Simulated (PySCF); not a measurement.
# Butane, 1-chloro- (C₄H₉Cl): electronic excitations at several levels of theory, part 1 of 2

Aim: compute the electronic excitations of Butane, 1-chloro- (C₄H₉Cl) (`CCCCCl`) at several levels, and see how far they spread and what each costs.

The runs use PySCF 2.14.0, with density-fitted response routines of our own; the level of theory stands in each step. All values are computed, except where a source is named. Atoms are numbered from 0 throughout.

**Measured values to compare with.**

From NIST CCCBDB Release 22 (SRD 101), experimental dipoles, for the gas: dipole moment 2.05 D.

NIST CCCBDB Release 22 (SRD 101), experimental polarizabilities reports, for the gas: polarisability 11.301 Å³.

The results are compared with them further down.

### 1 The starting structure

14 atoms, charge 0, multiplicity 1; geometry from: MMFF94s. The atoms were then displaced at random by about 0.03 Å, so the start is not that level's minimum.

Bonds of the start (Å): C0–C1 1.45, C1–C2 1.49, C2–C3 1.67, C3–Cl4 1.70, C0–H5 1.03, C0–H6 1.12, C0–H7 1.16, C1–H8 1.04, C1–H9 1.08, C2–H10 1.13, C2–H11 1.11, C3–H12 1.10, C3–H13 1.05.

### 2 Optimising the geometry at PBE0-D3(BJ)/def2-SVP

Job settings and geometry (Å):

```
{"job": {"xc": "PBE0", "basis": "def2-SVP", "d3": "d3bj", "grid": 1, "shake": 0.03, "kind": "geom"}, "charge": 0, "multiplicity": 1}
C     -1.886540    -0.164380    -0.254320
C     -0.494310    -0.068690    -0.658270
C      0.361710     0.041980     0.553780
C      1.992100     0.087630     0.172670
Cl     2.914080     0.181940     1.596520
H     -2.178600    -0.934150     0.365650
H     -2.543710    -0.168270    -1.161750
H     -2.186320     0.838340     0.256130
H     -0.238540    -0.946710    -1.157690
H     -0.306600     0.790660    -1.286640
H      0.207630    -0.813470     1.269180
H      0.186160     0.959160     1.161830
H      2.026410     0.973680    -0.482660
H      2.127100    -0.821540    -0.331220
```

Run with:

```sh
> OMP_NUM_THREADS=1 python probes_run.py task.json out
```

One launch serves the whole session: the jobs run in the order shown.

The log of the run:

```text
step   0  E = -617.41974130  max force = 0.098315
step   1  E = -617.45043853  max force = 0.035995
step   2  E = -617.45427858  max force = 0.004492
step   3  E = -617.45447807  max force = 0.002639
step   4  E = -617.45451985  max force = 0.000451
step   5  E = -617.45453219  max force = 0.000399
optimisation converged
```

It took 25 s on 1 thread of Intel Xeon Platinum 8488C, shared host; peak memory 0.51 GiB.

The steps of the relaxation:

| step | energy from step 0 (eV) | largest force component (eV/Å) |
| --- | --- | --- |
| 0 | 0.0000 | 5.0556 |
| 1 | -0.8353 | 1.8509 |
| 2 | -0.9398 | 0.2310 |
| 3 | -0.9452 | 0.1357 |
| 4 | -0.9464 | 0.0232 |
| 5 | -0.9467 | 0.0205 |

Close pairs (by a distance rule), those that changed most:

| bond | before (Å) | after (Å) | change (Å) |
| --- | --- | --- | --- |
| C2–C3 | 1.675 | 1.512 | -0.163 |
| C3–Cl4 | 1.699 | 1.790 | +0.091 |
| C0–H5 | 1.031 | 1.101 | +0.071 |
| C0–C1 | 1.453 | 1.520 | +0.068 |
| C0–H7 | 1.164 | 1.102 | -0.063 |
| C1–H8 | 1.042 | 1.104 | +0.062 |
| C3–H13 | 1.048 | 1.100 | +0.051 |
| C1–C2 | 1.488 | 1.524 | +0.036 |

The final coordinates are the input of the step that follows.

| at the end point | value |
| --- | --- |
| rotational constants (GHz, main isotopes) | 16.946, 1.321, 1.265 |
| dipole moment (D) | 2.09 |

### 3 TDDFT and polarisability: CAM-B3LYP/def2-SVPD

Job settings and geometry (Å):

```
{"job": {"kind": "uv", "xc": "CAM-B3LYP", "basis": "def2-SVPD", "ip": true}, "charge": 0, "multiplicity": 1}
C     -1.962884     0.003975    -0.280768
C     -0.487072    -0.024638    -0.645182
C      0.425657     0.049910     0.573235
C      1.889175    -0.043765     0.203764
Cl     2.945472     0.053112     1.645147
H     -2.233360    -0.854101     0.354608
H     -2.601069    -0.030111    -1.176421
H     -2.218454     0.919394     0.276379
H     -0.263393    -0.943869    -1.214927
H     -0.255896     0.813765    -1.325876
H      0.181541    -0.760879     1.280314
H      0.254316     0.994586     1.116390
H      2.188392     0.774543    -0.466572
H      2.118143    -0.995737    -0.296879
```

Method: TDDFT CAM-B3LYP/def2-SVPD, vertical, gas phase, core orbitals frozen in the response.

The log of the run:

```text
coarse grid: 11552 points
cycle   1  E = -617.6148007779  dE =  3.196e-01  |g| = 2.933e-01  |ddm| = 4.516e+00
cycle   2  E = -617.6241102714  dE = -9.309e-03  |g| = 2.627e-01  |ddm| = 9.971e-01
cycle   3  E = -617.6410405093  dE = -1.693e-02  |g| = 3.204e-02  |ddm| = 4.367e-01
cycle   4  E = -617.6412835592  dE = -2.430e-04  |g| = 1.510e-02  |ddm| = 7.203e-02
cycle   5  E = -617.6413417574  dE = -5.820e-05  |g| = 2.634e-03  |ddm| = 2.733e-02
cycle   6  E = -617.6413437795  dE = -2.022e-06  |g| = 8.493e-04  |ddm| = 6.464e-03
final grid: 104928 points
cycle   7  E = -617.7215814727  dE = -2.881e-05  |g| = 3.917e-03  |ddm| = 5.524e-02
cycle   8  E = -617.7215817590  dE = -2.863e-07  |g| = 3.798e-03  |ddm| = 1.154e-02
cycle   9  E = -617.7215855032  dE = -3.744e-06  |g| = 2.098e-04  |ddm| = 5.112e-03
cycle  10  E = -617.7215855121  dE = -8.862e-09  |g| = 1.484e-04  |ddm| = 6.376e-04
cycle  11  E = -617.7215855178  dE = -5.712e-09  |g| = 1.590e-05  |ddm| = 2.442e-04
cycle  12  E = -617.7215855179  dE = -8.981e-11  |g| = 5.619e-06  |ddm| = 3.781e-05
converged SCF energy = -617.7215855179

Static polarisability (au): isotropic 65.743, principal 56.048 60.401 80.780

Singlet excitations
state   eV       nm        f      main configurations
  1   7.3941    167.7   0.00192   H-1->L+1 0.34, H-1->L 0.32, H-1->L+2 0.15
  2   7.4386    166.7   0.00330   H->L 0.35, H->L+1 0.32, H->L+2 0.14
  3   8.2055    151.1   0.02046   H-1->L+2 0.61, H-1->L 0.28
  4   8.2639    150.0   0.04470   H->L+2 0.59, H->L 0.28
  5   8.9473    138.6   0.00051   H-2->L 0.90
  6   8.9719    138.2   0.00006   H->L+1 0.35, H->L+2 0.15, H->L+5 0.13
  7   9.0195    137.5   0.01449   H->L+4 0.43, H-1->L+3 0.18, H-1->L+1 0.17
  8   9.0614    136.8   0.03024   H-1->L+4 0.63
  9   9.0638    136.8   0.00457   H->L+4 0.42, H-1->L+1 0.13, H-1->L+3 0.13
 10   9.1762    135.1   0.07250   H->L+3 0.50, H-1->L+4 0.12, H->L 0.11

Triplet excitations (Tamm-Dancoff, eV): 6.7100 6.7638 8.0022 8.0943
Vertical ionisation energy (delta-SCF) = 10.8636 eV
```

It took 95 s on 1 thread of Intel Xeon Platinum 8488C, shared host; peak memory 0.82 GiB.

Frontier orbitals and where they lie:

| orbital | eV | atoms |
| --- | --- | --- |
| HOMO−3 | -11.17 | C1 23 %, C2 20 %, C0 14 % |
| HOMO−2 | -10.89 | C1 25 %, C2 16 %, C0 11 % |
| HOMO−1 | -9.78 | Cl4 76 %, C3 14 %, H13 4 % |
| HOMO | -9.77 | Cl4 73 %, C3 10 %, C2 8 % |
| LUMO | 1.23 | Cl4 17 %, C1 14 %, C0 11 % |
| LUMO+1 | 1.58 | Cl4 28 %, C0 19 %, H7 8 % |
| LUMO+2 | 1.88 | Cl4 50 %, C3 19 %, H12 7 % |

With each of the 10 states as a Gaussian band of 0.4 eV half-width at 1/e, the curve within the window shown has maxima at 150 nm (ε 2,700), 136 nm (ε 4,800) L/(mol cm). Beyond the last state computed it falls off for lack of states. The curve at chosen wavelengths:

(nm, ε (L/mol/cm)): (131, 2318), (133, 3731), (135, 4700), (137, 4755), (139, 4001), (141, 3001), (143, 2314), (145, 2156), (147, 2371), (149, 2629), (151, 2657), (153, 2374), (155, 1876), (158, 1088), (160, 704), (162, 464), (164, 337), (166, 274), (168, 237), (170, 202), (172, 165), (174, 126), (176, 90), (178, 60), (180, 37), (182, 22)

Ground-state properties from the same run:

| property | computed | measured |
| --- | --- | --- |
| dipole moment (D) | 2.33 | 2.05 |
| polarisability (Å³) | 9.74 | 11.30 |
| HOMO–LUMO gap (eV) | 11.00 | – |
| −ε(HOMO) (eV) | 9.77 | – |

Measured: gas; NIST CCCBDB Release 22 (SRD 101), experimental dipoles; gas; NIST CCCBDB Release 22 (SRD 101), experimental polarizabilities.

### 4 TDDFT and polarisability: wB97X-D/def2-SVPD

Same as in step 3 but for these lines:

```diff
@@ -1,2 +1,2 @@
-{"job": {"kind": "uv", "xc": "CAM-B3LYP", "basis": "def2-SVPD", "ip": true}, "charge": 0, "multiplicity": 1}
+{"job": {"kind": "uv", "xc": "wB97X-D", "basis": "def2-SVPD", "ip": true}, "charge": 0, "multiplicity": 1}
 C     -1.962884     0.003975    -0.280768
```

Method: TDDFT wB97X-D/def2-SVPD, vertical, gas phase, core orbitals frozen in the response.

The log of the run:

```text
coarse grid: 11552 points
cycle   1  E = -617.6526398834  dE =  3.551e-01  |g| = 2.848e-01  |ddm| = 4.330e+00
cycle   2  E = -617.6646214832  dE = -1.198e-02  |g| = 2.370e-01  |ddm| = 1.003e+00
cycle   3  E = -617.6783264857  dE = -1.371e-02  |g| = 2.706e-02  |ddm| = 4.398e-01
cycle   4  E = -617.6785461288  dE = -2.196e-04  |g| = 1.143e-02  |ddm| = 6.496e-02
cycle   5  E = -617.6785818060  dE = -3.568e-05  |g| = 2.007e-03  |ddm| = 2.363e-02
cycle   6  E = -617.6785833115  dE = -1.505e-06  |g| = 7.851e-04  |ddm| = 6.237e-03
final grid: 104928 points
cycle   7  E = -617.7579964553  dE = -9.297e-05  |g| = 4.799e-03  |ddm| = 1.329e-01
cycle   8  E = -617.7579995466  dE = -3.091e-06  |g| = 3.805e-03  |ddm| = 1.792e-02
cycle   9  E = -617.7580031946  dE = -3.648e-06  |g| = 4.146e-04  |ddm| = 5.931e-03
cycle  10  E = -617.7580032515  dE = -5.689e-08  |g| = 2.039e-04  |ddm| = 1.813e-03
cycle  11  E = -617.7580032627  dE = -1.128e-08  |g| = 3.089e-05  |ddm| = 3.900e-04
cycle  12  E = -617.7580032631  dE = -3.896e-10  |g| = 1.133e-05  |ddm| = 1.119e-04
converged SCF energy = -617.7580032631

Static polarisability (au): isotropic 65.520, principal 55.787 60.269 80.506

Singlet excitations
state   eV       nm        f      main configurations
  1   7.4733    165.9   0.00190   H-1->L 0.52, H-1->L+1 0.28, H-1->L+2 0.08
  2   7.5206    164.9   0.00411   H->L 0.54, H->L+1 0.26
  3   8.4872    146.1   0.02307   H-1->L+2 0.56, H-1->L 0.18, H-1->L+3 0.11
  4   8.5621    144.8   0.04886   H->L+2 0.53, H->L 0.17, H->L+3 0.13
  5   9.1721    135.2   0.00080   H-2->L 0.81, H-2->L+1 0.10
  6   9.2997    133.3   0.00089   H-1->L+4 0.26, H->L+1 0.17, H->L+2 0.17
  7   9.3085    133.2   0.01909   H->L+4 0.59, H-1->L+3 0.15, H-1->L+5 0.08
  8   9.3367    132.8   0.07263   H-1->L+4 0.58, H-3->L 0.12, H->L+1 0.08
  9   9.3876    132.1   0.00977   H->L+4 0.32, H-1->L+3 0.26, H-1->L+5 0.15
 10   9.4687    130.9   0.06491   H->L+3 0.41, H->L 0.13, H->L+6 0.12

Triplet excitations (Tamm-Dancoff, eV): 6.8195 6.8668 8.4038 8.4641
Vertical ionisation energy (delta-SCF) = 10.8557 eV
```

Run time: 2.2 min. Hardware: 1 thread of Intel Xeon Platinum 8488C, shared host; peak memory 0.83 GiB.

Key values: HOMO -10.26 eV, LUMO 2.19 eV; lowest singlet 7.47 eV.

### 5 Excited states and response: LC-wPBE/def2-SVPD

Same as in step 4 but for these lines:

```diff
@@ -1,2 +1,2 @@
-{"job": {"kind": "uv", "xc": "wB97X-D", "basis": "def2-SVPD", "ip": true}, "charge": 0, "multiplicity": 1}
+{"job": {"kind": "uv", "xc": "LC-wPBE", "basis": "def2-SVPD", "ip": true}, "charge": 0, "multiplicity": 1}
 C     -1.962884     0.003975    -0.280768
```

Level: TDDFT LC-wPBE/def2-SVPD, vertical, gas phase, core orbitals frozen in the response.

The log of the run:

```text
coarse grid: 11552 points
cycle   1  E = -617.4623570599  dE =  4.559e-01  |g| = 3.164e-01  |ddm| = 4.304e+00
cycle   2  E = -617.4819726399  dE = -1.962e-02  |g| = 2.432e-01  |ddm| = 1.018e+00
cycle   3  E = -617.4961467648  dE = -1.417e-02  |g| = 2.892e-02  |ddm| = 4.563e-01
cycle   4  E = -617.4965036961  dE = -3.569e-04  |g| = 8.406e-03  |ddm| = 8.525e-02
cycle   5  E = -617.4965279344  dE = -2.424e-05  |g| = 2.035e-03  |ddm| = 2.376e-02
cycle   6  E = -617.4965299684  dE = -2.034e-06  |g| = 7.823e-04  |ddm| = 8.493e-03
final grid: 104928 points
cycle   7  E = -617.5922706188  dE = -2.450e-05  |g| = 3.672e-03  |ddm| = 5.320e-02
cycle   8  E = -617.5922723167  dE = -1.698e-06  |g| = 2.694e-03  |ddm| = 1.055e-02
cycle   9  E = -617.5922741680  dE = -1.851e-06  |g| = 1.788e-04  |ddm| = 3.850e-03
cycle  10  E = -617.5922741639  dE =  4.054e-09  |g| = 1.026e-04  |ddm| = 6.803e-04
cycle  11  E = -617.5922741667  dE = -2.771e-09  |g| = 1.535e-05  |ddm| = 1.962e-04
cycle  12  E = -617.5922741668  dE = -1.255e-10  |g| = 5.516e-06  |ddm| = 4.594e-05
converged SCF energy = -617.5922741668

Static polarisability (au): isotropic 63.912, principal 54.694 58.797 78.245

Singlet excitations
state   eV       nm        f      main configurations
  1   7.6447    162.2   0.00105   H-1->L+1 0.31, H-1->L 0.21, H-1->L+2 0.16
  2   7.7101    160.8   0.00248   H->L+1 0.30, H->L 0.23, H->L+2 0.15
  3   8.8854    139.5   0.02710   H-1->L+2 0.54, H-1->L 0.20, H-1->L+3 0.14
  4   8.9895    137.9   0.05646   H->L+2 0.52, H->L 0.19, H->L+3 0.16
  5   9.5823    129.4   0.00092   H-2->L 0.82
  6   9.7947    126.6   0.06537   H-1->L+4 0.81
  7   9.8046    126.5   0.02348   H->L+4 0.64, H-1->L+3 0.10
  8   9.8439    126.0   0.01847   H-3->L 0.28, H->L+1 0.21, H->L+5 0.17
  9   9.9051    125.2   0.02362   H->L+4 0.24, H-1->L+3 0.23, H-1->L+5 0.19
 10   9.9516    124.6   0.08928   H->L+3 0.26, H->L 0.17, H->L+6 0.12

Triplet excitations (Tamm-Dancoff, eV): 6.8593 6.9197 8.6009 8.7452
Vertical ionisation energy (delta-SCF) = 11.0638 eV
```

Run time: 3.6 min. Hardware: 1 thread of Intel Xeon Platinum 8488C, shared host; peak memory 0.79 GiB.

In short: HOMO -11.21 eV, LUMO 2.37 eV; lowest singlet 7.64 eV.

### 6 Ultraviolet spectrum: PBE0/6-31G*

Same as in step 5 but for these lines:

```diff
@@ -1,2 +1,2 @@
-{"job": {"kind": "uv", "xc": "LC-wPBE", "basis": "def2-SVPD", "ip": true}, "charge": 0, "multiplicity": 1}
+{"job": {"kind": "uv", "xc": "PBE0", "basis": "6-31G*"}, "charge": 0, "multiplicity": 1}
 C     -1.962884     0.003975    -0.280768
```

Level: TDDFT PBE0/6-31G*, vertical, gas phase, core orbitals frozen in the response.

The log of the run:

```text
coarse grid: 11552 points
cycle   1  E = -617.6938161081  dE =  2.344e-01  |g| = 3.471e-01  |ddm| = 3.095e+00
cycle   2  E = -617.6940524547  dE = -2.363e-04  |g| = 3.609e-01  |ddm| = 7.854e-01
cycle   3  E = -617.7284751928  dE = -3.442e-02  |g| = 3.476e-02  |ddm| = 3.719e-01
cycle   4  E = -617.7287507880  dE = -2.756e-04  |g| = 1.302e-02  |ddm| = 4.938e-02
cycle   5  E = -617.7287914067  dE = -4.062e-05  |g| = 3.760e-03  |ddm| = 1.521e-02
cycle   6  E = -617.7287950542  dE = -3.647e-06  |g| = 8.183e-04  |ddm| = 5.609e-03
final grid: 104928 points
cycle   7  E = -617.6822574844  dE = -1.835e-05  |g| = 8.095e-03  |ddm| = 1.964e-02
cycle   8  E = -617.6822504765  dE =  7.008e-06  |g| = 9.657e-03  |ddm| = 1.770e-02
cycle   9  E = -617.6822752541  dE = -2.478e-05  |g| = 6.559e-04  |ddm| = 1.001e-02
cycle  10  E = -617.6822753738  dE = -1.197e-07  |g| = 1.389e-04  |ddm| = 1.038e-03
cycle  11  E = -617.6822753783  dE = -4.419e-09  |g| = 4.247e-05  |ddm| = 1.449e-04
cycle  12  E = -617.6822753787  dE = -4.594e-10  |g| = 9.244e-06  |ddm| = 5.380e-05
converged SCF energy = -617.6822753787

Static polarisability (au): isotropic 53.005, principal 44.200 47.063 67.751

Singlet excitations
state   eV       nm        f      main configurations
  1   7.6311    162.5   0.00025   H-1->L 0.98
  2   7.6534    162.0   0.00197   H->L 0.97
  3   9.3305    132.9   0.00015   H-2->L 0.94
  4   9.6458    128.5   0.02712   H-3->L 0.78, H->L+1 0.15
  5   9.7609    127.0   0.00218   H-1->L+1 0.82, H-1->L+2 0.12
  6   9.7835    126.7   0.03095   H->L+1 0.69, H-3->L 0.14
  7  10.1378    122.3   0.25636   H-4->L 0.79
  8  10.3104    120.3   0.00180   H-5->L 0.76, H->L+3 0.08
  9  10.3809    119.4   0.00406   H->L+3 0.87
 10  10.3931    119.3   0.00973   H->L+2 0.85

Triplet excitations (Tamm-Dancoff, eV): 6.7797 6.8142 8.7214 9.1206
```

It took 14 s on 1 thread of Intel Xeon Platinum 8488C, shared host; peak memory 0.52 GiB.

In short: HOMO -8.19 eV, LUMO 1.23 eV; lowest singlet 7.63 eV.

### 7 Ultraviolet spectrum: PBE0/def2-SVP

Same as in step 6 but for these lines:

```diff
@@ -1,2 +1,2 @@
-{"job": {"kind": "uv", "xc": "PBE0", "basis": "6-31G*"}, "charge": 0, "multiplicity": 1}
+{"job": {"kind": "uv", "xc": "PBE0", "basis": "def2-SVP"}, "charge": 0, "multiplicity": 1}
 C     -1.962884     0.003975    -0.280768
```

Level: TDDFT PBE0/def2-SVP, vertical, gas phase, core orbitals frozen in the response.

The log of the run:

```text
coarse grid: 11552 points
cycle   1  E = -617.3465216178  dE =  1.952e-01  |g| = 3.187e-01  |ddm| = 3.477e+00
cycle   2  E = -617.3461878092  dE =  3.338e-04  |g| = 3.379e-01  |ddm| = 8.212e-01
cycle   3  E = -617.3758558203  dE = -2.967e-02  |g| = 3.693e-02  |ddm| = 3.865e-01
cycle   4  E = -617.3761551382  dE = -2.993e-04  |g| = 1.384e-02  |ddm| = 5.583e-02
cycle   5  E = -617.3761980514  dE = -4.291e-05  |g| = 4.496e-03  |ddm| = 1.637e-02
cycle   6  E = -617.3762033068  dE = -5.255e-06  |g| = 7.634e-04  |ddm| = 7.053e-03
final grid: 104928 points
cycle   7  E = -617.4455748171  dE = -2.259e-05  |g| = 7.659e-03  |ddm| = 2.690e-02
cycle   8  E = -617.4455678137  dE =  7.003e-06  |g| = 9.214e-03  |ddm| = 1.735e-02
cycle   9  E = -617.4455906001  dE = -2.279e-05  |g| = 6.711e-04  |ddm| = 1.028e-02
cycle  10  E = -617.4455907164  dE = -1.163e-07  |g| = 1.417e-04  |ddm| = 1.270e-03
cycle  11  E = -617.4455907210  dE = -4.592e-09  |g| = 4.586e-05  |ddm| = 1.685e-04
cycle  12  E = -617.4455907215  dE = -5.247e-10  |g| = 7.564e-06  |ddm| = 5.742e-05
converged SCF energy = -617.4455907215

Static polarisability (au): isotropic 53.823, principal 44.996 48.873 67.600

Singlet excitations
state   eV       nm        f      main configurations
  1   7.7416    160.2   0.00000   H->L 0.85, H->L+1 0.12
  2   7.7847    159.3   0.00018   H-1->L 0.87, H-1->L+1 0.10
  3   8.8739    139.7   0.00191   H->L+1 0.61, H->L+2 0.21, H->L 0.14
  4   8.9251    138.9   0.01512   H-1->L+1 0.69, H-1->L+2 0.14, H-1->L 0.12
  5   9.3487    132.6   0.00006   H-2->L 0.96
  6   9.4578    131.1   0.00310   H-1->L+2 0.79, H-1->L+1 0.14
  7   9.4675    131.0   0.00951   H->L+2 0.67, H->L+1 0.21
  8   9.4943    130.6   0.00167   H-1->L+3 0.89
  9   9.5408    130.0   0.02424   H->L+3 0.96
 10   9.7511    127.1   0.02711   H-3->L 0.94

Triplet excitations (Tamm-Dancoff, eV): 6.9246 6.9802 8.6771 8.7345
```

It took 13 s on 1 thread of Intel Xeon Platinum 8488C, shared host; peak memory 0.59 GiB.

In short: HOMO -8.07 eV, LUMO 1.32 eV; lowest singlet 7.74 eV.

### 8 Ultraviolet spectrum: PBE0/def2-TZVP

Same as in step 7 but for these lines:

```diff
@@ -1,2 +1,2 @@
-{"job": {"kind": "uv", "xc": "PBE0", "basis": "def2-SVP"}, "charge": 0, "multiplicity": 1}
+{"job": {"kind": "uv", "xc": "PBE0", "basis": "def2-TZVP"}, "charge": 0, "multiplicity": 1}
 C     -1.962884     0.003975    -0.280768
```

Method: TDDFT PBE0/def2-TZVP, vertical, gas phase, core orbitals frozen in the response.

The log of the run:

```text
coarse grid: 11552 points
cycle   1  E = -617.7486892292  dE =  2.216e-01  |g| = 3.517e-01  |ddm| = 2.473e+00
cycle   2  E = -617.7457226609  dE =  2.967e-03  |g| = 3.825e-01  |ddm| = 7.468e-01
cycle   3  E = -617.7822730954  dE = -3.655e-02  |g| = 3.849e-02  |ddm| = 3.472e-01
cycle   4  E = -617.7825527910  dE = -2.797e-04  |g| = 2.024e-02  |ddm| = 5.610e-02
cycle   5  E = -617.7826430184  dE = -9.023e-05  |g| = 3.876e-03  |ddm| = 1.666e-02
cycle   6  E = -617.7826460040  dE = -2.986e-06  |g| = 1.949e-03  |ddm| = 4.648e-03
final grid: 104928 points
cycle   7  E = -617.7730805826  dE = -5.424e-05  |g| = 9.190e-03  |ddm| = 6.052e-02
cycle   8  E = -617.7730676862  dE =  1.290e-05  |g| = 1.146e-02  |ddm| = 1.494e-02
cycle   9  E = -617.7731014130  dE = -3.373e-05  |g| = 1.056e-03  |ddm| = 8.577e-03
cycle  10  E = -617.7731016416  dE = -2.286e-07  |g| = 2.522e-04  |ddm| = 1.331e-03
cycle  11  E = -617.7731016556  dE = -1.404e-08  |g| = 7.973e-05  |ddm| = 2.401e-04
cycle  12  E = -617.7731016571  dE = -1.475e-09  |g| = 1.445e-05  |ddm| = 8.276e-05
cycle  13  E = -617.7731016572  dE = -4.434e-11  |g| = 3.774e-06  |ddm| = 1.530e-05
converged SCF energy = -617.7731016572

Static polarisability (au): isotropic 62.357, principal 52.081 56.509 78.483

Singlet excitations
state   eV       nm        f      main configurations
  1   7.4293    166.9   0.00133   H-1->L 0.73, H-1->L+1 0.18
  2   7.4510    166.4   0.00296   H->L 0.77, H->L+1 0.14
  3   8.3869    147.8   0.00028   H-1->L+1 0.51, H-1->L+2 0.22, H-1->L 0.20
  4   8.4224    147.2   0.01644   H->L+1 0.61, H->L 0.17, H->L+2 0.14
  5   8.9025    139.3   0.00023   H-2->L 0.94
  6   8.9581    138.4   0.00021   H->L+2 0.77, H->L+1 0.16
  7   8.9793    138.1   0.00099   H-1->L+2 0.68, H-1->L+1 0.24
  8   9.2392    134.2   0.00401   H->L+3 0.94
  9   9.2720    133.7   0.01600   H-3->L 0.87, H-1->L+3 0.09
 10   9.3053    133.2   0.03648   H-1->L+3 0.86, H-3->L 0.09

Triplet excitations (Tamm-Dancoff, eV): 6.6361 6.6789 8.2329 8.2580
```

Run time: 32 s. Hardware: 1 thread of Intel Xeon Platinum 8488C, shared host; peak memory 0.85 GiB.

In short: HOMO -8.27 eV, LUMO 0.79 eV; lowest singlet 7.43 eV.

(Continued in part 2 of 2.)
